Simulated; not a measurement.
For rock-salt SrSe, PBEsol (PAW) gives:

- equilibrium lattice constant a = 6.196 Å
- bulk modulus B0 = 45.4 GPa
- band gap at the measured cell = 2.08 eV

Question: What does Hartree–Fock (PAW) give for the same quantities?

Answer: 
- lattice constant a: 6.473 Å (increases by 4.5 %)
- bulk modulus: 39.3 GPa (falls by 13 %)
- band gap at the measured cell: 8.88 eV (goes up by 6.80 eV)

For comparison: lattice constant a 6.234 Å (measured, room temperature, not corrected to a static lattice; as tabulated in Lucero et al. (2012), arXiv:1111.4515).

Changes are worked out from the printed values.

Unless a cell is named, each level is at its own relaxed cell (PBEsol 29.73, Hartree–Fock 33.90 Å³/atom).

Levels without +SOC have no spin–orbit coupling; where heavier elements are present it shifts gaps, mostly down, and can invert bands. Density-functional gaps are differences of (generalised) Kohn–Sham levels.

Caveats: Hartree–Fock's cell is over a tenth larger in volume than the measured one, in the same rock-salt structure, as it leaves out electron correlation, which draws the ions closer. The program's density-functional and Hartree–Fock values are scalar-relativistic unless marked +SOC, with PAW data made under PBE.
